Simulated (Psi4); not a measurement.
# HNO (nitroxyl): a chain of runs

Wanted: a geometry optimisation (HF/def2-TZVP), then vibrational wavenumbers, then the energy (FNO-CCSD(T)/cc-pVTZ) of HNO (nitroxyl). 

The results are computed with Psi4 1.11.

**What was measured.**

NIST CCCBDB quotes, for the gas: dipole moment 1.67 D.

How close the calculation comes is told below.

### 1 The system as given

The species is HNO (3 atoms), meant as a singlet with charge 0. As SMILES, `N=O`. The coordinates come from a GFN2-xTB relaxation. The run starts from this shape.

Bond lengths: N1–O2 1.201 Å, N1–H3 1.062 Å. Angles: O2–N1–H3 112.4°.

### 2 A geometry optimisation at HF/def2-TZVP (density fitting) (run 1)

calc.in reads:

```
memory 1.6 GB

molecule geom {
  0 1
  N     -0.52145103     0.56166440    -0.21690276
  O      1.45240570     0.78996221     0.88089583
  H     -0.93095468    -1.35160771    -0.66401197
  units bohr
}

set globals {
  reference    rhf
  geom_maxiter 60
}

e_tot, wfn = optimize("hf/def2-TZVP", return_wfn=True)
print_variables()
```

Started as:

```console
$ psi4 -i calc.in -o calc.out -n 1
```

calc.out:

```text
Psi4 1.11 release

gradient() will perform analytic gradient computation.

   => Loading Basis Set <=

    Name: DEF2-TZVP
    Role: ORBITAL
    Keyword: BASIS

         ---------------------------------------------------------
                                   SCF
                              RHF Reference
                        1 Threads,   1525 MiB Core
         ---------------------------------------------------------

  ==> Geometry <==

    Molecular point group: cs
    Full point group: Cs

    Geometry (in Bohr), charge = 0, multiplicity = 1:

       Center              X                  Y                   Z               Mass
    ------------   -----------------  -----------------  -----------------  -----------------
         N           -1.146445959652    -0.055877788306     0.000000000000    14.003074004430
         O            1.112030439214     0.173635567704     0.000000000000    15.994914619570
         H           -1.719608323955    -1.979336900448     0.000000000000     1.007825032230

  Running in cs symmetry.

  Rotational constants: A =     19.85348  B =      1.41292  C =      1.31904 [cm^-1]
  Rotational constants: A = 595192.29376  B =  42358.19686  C =  39543.96196 [MHz]
  Nuclear repulsion =   30.405126744918540

  Charge       = 0
  Multiplicity = 1
  Electrons    = 16
  Nalpha       = 8
  Nbeta        = 8

  ==> Algorithm <==

  SCF Algorithm Type is DF.
  DIIS enabled.
  MOM disabled.
  Fractional occupation disabled.
  Guess Type is SAD.
  Energy threshold   = 1.00e-08
  Density threshold  = 1.00e-08
  Integral threshold = 1.00e-12

  ==> Primary Basis <==

  Basis Set: DEF2-TZVP
    Blend: DEF2-TZVP
    Number of shells: 26
    Number of basis functions: 68
    Number of Cartesian functions: 78
    Spherical Harmonics?: true
    Max angular momentum: 3

   => Loading Basis Set <=

    Name: (DEF2-TZVP AUX)
    Role: JKFIT
    Keyword: DF_BASIS_SCF

  ==> Integral Setup <==

  DFHelper Memory: AOs need 0.007 GiB; user supplied 1.118 GiB.
  SCF_SUBTYPE=INCORE selected. In-core MEM_DF algorithm will be used.
  Using in-core AOs.

  ==> MemDFJK: Density-Fitted J/K Matrices <==

    J tasked:                   Yes
    K tasked:                   Yes
    wK tasked:                   No
    Memory [MiB]:              1144
    Algorithm:                 Core
    Schwarz Cutoff:           1E-12
    Mask sparsity (%):       0.0433
    Fitting Condition:        1E-10

   => Auxiliary Basis Set <=

  Basis Set: (DEF2-TZVP AUX)
    Blend: DEF2-UNIVERSAL-JKFIT
    Number of shells: 56
    Number of basis functions: 172
    Number of Cartesian functions: 206
    Spherical Harmonics?: true
    Max angular momentum: 4

  Minimum eigenvalue in the overlap matrix is 1.3671888602E-03.
  Reciprocal condition number of the overlap matrix is 2.6192510746E-04.
    Using symmetric orthogonalization.

  ==> Pre-Iterations <==

  SCF Guess: Superposition of Atomic Densities via on-the-fly atomic UHF (no occupation information).

   -------------------------
    Irrep   Nso     Nmo
   -------------------------
     A'        47      47
     A"        21      21
   -------------------------
    Total      68      68
   -------------------------

  ==> Iterations <==

                           Total Energy        Delta E     RMS |[F,P]|

   @DF-RHF iter SAD:  -129.14065180509266   -1.29141e+02   0.00000e+00
   @DF-RHF iter   1:  -129.80916540237010   -6.68514e-01   5.22914e-03 DIIS/ADIIS
   @DF-RHF iter   2:  -129.83169901700310   -2.25336e-02   3.35064e-03 DIIS/ADIIS
   @DF-RHF iter   3:  -129.84092500448662   -9.22599e-03   8.96071e-04 DIIS/ADIIS
   @DF-RHF iter   4:  -129.84181291559781   -8.87911e-04   1.42035e-04 DIIS/ADIIS
   @DF-RHF iter   5:  -129.84185507845501   -4.21629e-05   3.30018e-05 DIIS
   @DF-RHF iter   6:  -129.84185926795726   -4.18950e-06   1.64342e-05 DIIS
   @DF-RHF iter   7:  -129.84186018553234   -9.17575e-07   7.07701e-06 DIIS
   @DF-RHF iter   8:  -129.84186037818347   -1.92651e-07   1.89784e-06 DIIS
   @DF-RHF iter   9:  -129.84186039008023   -1.18968e-08   3.22905e-07 DIIS
   @DF-RHF iter  10:  -129.84186039040992   -3.29692e-10   6.48097e-08 DIIS
   @DF-RHF iter  11:  -129.84186039042416   -1.42393e-11   1.04953e-08 DIIS
   @DF-RHF iter  12:  -129.84186039042442   -2.55795e-13   2.97228e-09 DIIS
  Energy and wave function converged.

  ==> Post-Iterations <==

    Orbital Energies [Eh]
    ---------------------

    Doubly Occupied:

       1Ap   -20.652509     2Ap   -15.710670     3Ap    -1.531828
       4Ap    -0.991406     5Ap    -0.746706     6Ap    -0.667369
       1App   -0.597771     7Ap    -0.423447

    Virtual:

       2App    0.081877     8Ap     0.137783     9Ap     0.309765
      10Ap     0.437271     3App    0.467436    11Ap     0.512828
      12Ap     0.548399    13Ap     0.601784    14Ap     0.641118
[... 16 lines of this table left out ...]
      45Ap     7.679508    46Ap    32.899308    47Ap    45.133997

    Final Occupation by Irrep:
             Ap   App
    DOCC [     7,    1 ]
    NA   [     7,    1 ]
    NB   [     7,    1 ]

  @DF-RHF Final Energy:  -129.84186039042442

   => Energetics <=

    Nuclear Repulsion Energy =             30.4051267449185403
    One-Electron Energy =                -237.8505625147328715
    Two-Electron Energy =                  77.6035753793899374
    Total Energy =                       -129.8418603904244151

Computation Completed

Properties will be evaluated at   0.000000,   0.000000,   0.000000 [a0]

Properties computed using the SCF density matrix

 Multipole Moments:

[... 5 lines left out ...]
 Dipole X            :          0.4107887           -0.8484865           -0.4376978
[... 96 lines left out ...]
	                                 ==> Convergence Check <==
[... 8 lines left out ...]
	  Convergence Criteria     1.00e-06 *    3.00e-04 *             o    1.20e-03 *             o~
[... 99 lines left out ...]
   @DF-RHF iter   1:  -129.84381105634677    7.09871e-02   6.05930e-04 DIIS/ADIIS
[... 2 lines left out ...]
   @DF-RHF iter   4:  -129.84440644377273   -2.60531e-05   4.62865e-05 DIIS
[... 2 lines left out ...]
   @DF-RHF iter   7:  -129.84441037922258   -6.93072e-08   1.40364e-06 DIIS
[... 2 lines left out ...]
   @DF-RHF iter  10:  -129.84441038653296   -6.39488e-12   7.54999e-09 DIIS
[... 10 lines left out ...]
  @DF-RHF Final Energy:  -129.84441038653296
[... 5 lines left out ...]
    Two-Electron Energy =                  78.5904452860985714
[... 16 lines left out ...]
 Dipole Y            :          0.3073820           -0.9345962           -0.6272142
[... 76 lines left out ...]
	Measures of convergence in internal coordinates in au.
[... 71 lines left out ...]
                           Total Energy        Delta E     RMS |[F,P]|
[... 3 lines left out ...]
   @DF-RHF iter   2:  -129.84570758838311   -1.79613e-04   1.79552e-04 DIIS/ADIIS
[... 2 lines left out ...]
   @DF-RHF iter   5:  -129.84575333797625   -3.98844e-07   3.99854e-06 DIIS
[... 2 lines left out ...]
   @DF-RHF iter   8:  -129.84575340399689   -6.70383e-10   1.61063e-07 DIIS
[... 2 lines left out ...]
  Energy and wave function converged.
[... 13 lines left out ...]
    Nuclear Repulsion Energy =             31.4580372314920815
[... 2 lines left out ...]
    Total Energy =                       -129.8457534040862242
[... 16 lines left out ...]
 Dipole Z            :          0.0000000            0.0000000            0.0000000
[... 80 lines left out ...]
	   Step    Total Energy     Delta E     Max Force     RMS Force      Max Disp      RMS Disp
[... 68 lines left out ...]
   @DF-RHF iter   0:  -129.83868685615715   -1.29839e+02   5.70226e-04
[... 2 lines left out ...]
   @DF-RHF iter   3:  -129.84584967404544   -9.56364e-07   1.54836e-05 DIIS
[... 2 lines left out ...]
   @DF-RHF iter   6:  -129.84584999911755   -1.26607e-09   2.78041e-07 DIIS
[... 2 lines left out ...]
   @DF-RHF iter   9:  -129.84584999934722   -2.30216e-12   8.81938e-09 DIIS
[... 10 lines left out ...]
  @DF-RHF Final Energy:  -129.84584999934722
[... 5 lines left out ...]
    Two-Electron Energy =                  78.4783707796634218
[... 16 lines left out ...]
 Dipole Y            :          0.3015071           -0.9477512           -0.6462442
[... 76 lines left out ...]
	Measures of convergence in internal coordinates in au.
[... 71 lines left out ...]
                           Total Energy        Delta E     RMS |[F,P]|
[... 3 lines left out ...]
   @DF-RHF iter   2:  -129.84585020376005   -1.24408e-08   1.16430e-06 DIIS
[... 2 lines left out ...]
   @DF-RHF iter   5:  -129.84585020549773   -4.38263e-11   5.09566e-08 DIIS
[... 2 lines left out ...]
  Energy and wave function converged.
[... 20 lines left out ...]
    Final Occupation by Irrep:
             Ap   App
    DOCC [     7,    1 ]
    NA   [     7,    1 ]
    NB   [     7,    1 ]

  @DF-RHF Final Energy:  -129.84585020550912

   => Energetics <=

    Nuclear Repulsion Energy =             31.3840632188930933
    One-Electron Energy =                -239.7156498422476147
    Two-Electron Energy =                  78.4857364178454162
    Total Energy =                       -129.8458502055091230

Computation Completed

Properties will be evaluated at   0.000000,   0.000000,   0.000000 [a0]

Properties computed using the SCF density matrix

 Multipole Moments:

 ------------------------------------------------------------------------------------
     Multipole            Electronic (a.u.)      Nuclear  (a.u.)        Total (a.u.)
 ------------------------------------------------------------------------------------

 L = 1.  Multiply by 2.5417464519 to convert [e a0] to [Debye]
 Dipole X            :          0.4106153           -0.7990755           -0.3884601
 Dipole Y            :          0.3016339           -0.9476029           -0.6459690
 Dipole Z            :          0.0000000            0.0000000            0.0000000
 Magnitude           :                                                    0.7537753

 ------------------------------------------------------------------------------------

	total time  =          0 seconds =       0.00 minutes

         ------------------------------------------------------------
                                   SCF GRAD
         ------------------------------------------------------------

  ==> Geometry <==

    Molecular point group: cs
    Full point group: Cs

    Geometry (in Bohr), charge = 0, multiplicity = 1:

       Center              X                  Y                   Z               Mass
    ------------   -----------------  -----------------  -----------------  -----------------
         N           -1.115922695391    -0.026628651964     0.000000000000    14.003074004430
         O            1.079015802156     0.143721200956     0.000000000000    15.994914619570
         H           -1.619743000682    -1.910971937214     0.000000000000     1.007825032230

  Nuclear repulsion =   31.384063218893093

   => Auxiliary Basis Set <=

  Basis Set: (DEF2-TZVP AUX)
    Blend: DEF2-UNIVERSAL-JKFIT
    Number of shells: 56
    Number of basis functions: 172
    Number of Cartesian functions: 206
    Spherical Harmonics?: true
    Max angular momentum: 4

  -Total Gradient:
     Atom            X                  Y                   Z
    ------   -----------------  -----------------  -----------------
       1        0.000056355577    -0.000011478011     0.000000000000
       2       -0.000071091675    -0.000012633640     0.000000000000
       3        0.000014736098     0.000024111650     0.000000000000

	total time  =          0 seconds =       0.00 minutes

    			-----------------------------------------

    			 OPTKING 3.0: for geometry optimizations

    			        with contributions from

    			-----------------------------------------

	                            ===> Fragment 1 <==

	 Z (Atomic Numbers)          Masses                          Geom
	       7.000000            14.003074         -1.11592270 -0.02662865  0.00000000
	       8.000000            15.994915          1.07901580  0.14372120  0.00000000
	       1.000000             1.007825         -1.61974300 -1.91097194  0.00000000

	 - Coordinate -           - BOHR/RAD -       - ANG/DEG -
	 R(1,2)           =         2.201539           1.165004
	 R(1,3)           =         1.950534           1.032178
	 B(2,1,3)         =         1.909512         109.406978

	        --- Internal Coordinate Step in ANG or DEG, aJ/ANG or AJ/DEG ---
	-------------------------------------------------------------------------------
	           Coordinate      Previous         Force          Change          New
	           ----------      --------        ------          ------        ------
	               R(1,2)       1.16500        0.00059        0.00004       1.16504
	               R(1,3)       1.03218        0.00022        0.00003       1.03221
	             B(2,1,3)     109.40698        0.00000        0.00174     109.40872
	-------------------------------------------------------------------------------

	                                 ==> Convergence Check <==

	Measures of convergence in internal coordinates in au.

	Criteria marked as inactive (o), active & met (*), and active & unmet ( ).

	----------------------------------------------------------------------------------------------
	   Step    Total Energy     Delta E     Max Force     RMS Force      Max Disp      RMS Disp
	----------------------------------------------------------------------------------------------
	  Convergence Criteria     1.00e-06 *    3.00e-04 *             o    1.20e-03 *             o
	----------------------------------------------------------------------------------------------
	     5    -129.84585021   -2.06e-07 *    7.19e-05 *    4.52e-05 o    6.74e-05 *    5.65e-05 o  ~
	----------------------------------------------------------------------------------------------

Next Geometry in Ang
	Fragment 1 (Ang)

	    N  -0.5905236876  -0.0140878903   0.0000000000
	    O   0.5710221403   0.0760754115   0.0000000000
	    H  -0.8571598226  -1.0112676121   0.0000000000

    Final optimized geometry and variables:
    Molecular point group: cs
    Full point group: Cs

    Geometry (in Bohr), charge = 0, multiplicity = 1:

    N           -1.115922695391    -0.026628651964     0.000000000000
    O            1.079015802156     0.143721200956     0.000000000000
    H           -1.619743000682    -1.910971937214     0.000000000000

  Variable Map:
  ----------------------------------------------------------------------------
  "CURRENT ENERGY"           =>    -129.845850205509
  "CURRENT REFERENCE ENERGY" =>    -129.845850205509
  "DD SOLVATION ENERGY"      =>       0.000000000000
  "HF KINETIC ENERGY"        =>     129.838377984172
  "HF POTENTIAL ENERGY"      =>    -259.684228189681
  "HF TOTAL ENERGY"          =>    -129.845850205509
  "HF VIRIAL RATIO"          =>       2.000057550175
  "NUCLEAR REPULSION ENERGY" =>      31.384063218893
  "ONE-ELECTRON ENERGY"      =>    -239.715649842248
  "OPTIMIZATION ITERATIONS"  =>       5.000000000000
  "PCM POLARIZATION ENERGY"  =>       0.000000000000
  "PE ENERGY"                =>       0.000000000000
  "SCF ITERATION ENERGY"     =>    -129.845850205509
  "SCF ITERATIONS"           =>       7.000000000000
  "SCF TOTAL ENERGY"         =>    -129.845850205509
  "TWO-ELECTRON ENERGY"      =>      78.485736417845

  Array Variable Map:
  ----------------------------------------------------------------------------
  "CURRENT DIPOLE"           =>      -0.388460131002 ... 0.000000000000 1 by 3
  "CURRENT GRADIENT"         =>       0.000056355577 ... 0.000000000000 3 by 3
  "HF TOTAL GRADIENT"        =>       0.000056355577 ... 0.000000000000 3 by 3
  "SCF DIPOLE"               =>      -0.388460131002 ... 0.000000000000 1 by 3
  "SCF TOTAL ENERGIES"       =>    -129.846296998766 ... -129.845850205509 1 by 8
  "SCF TOTAL GRADIENT"       =>       0.000056355577 ... 0.000000000000 3 by 3

    Psi4 run time: 0:00:04.21

[set-up sections that repeat, and orbital energies of the middle runs, are left out above]
```

On the terminal:

```text
Optimizer: Optimization complete!
```

Wall time 5.7 s (1 thread of Intel Xeon Platinum 8259CL at 2.50GHz (Skylake/Cascade Lake), shared host); peak memory 0.22 GiB.

Steps, from the record of the run:

```tsv
step	energy from the first frame kept (eV)	largest force (eV/Å)
0	0.0000	3.8601
1	-0.0694	1.0162
2	-0.1059	0.5295
3	-0.1086	0.0340
4	-0.1086	0.0037
```

After the run. Bond lengths: N1–O2 1.165 Å, N1–H3 1.032 Å. Angles: O2–N1–H3 109.4°.

(Continued in part 2 of 2.)
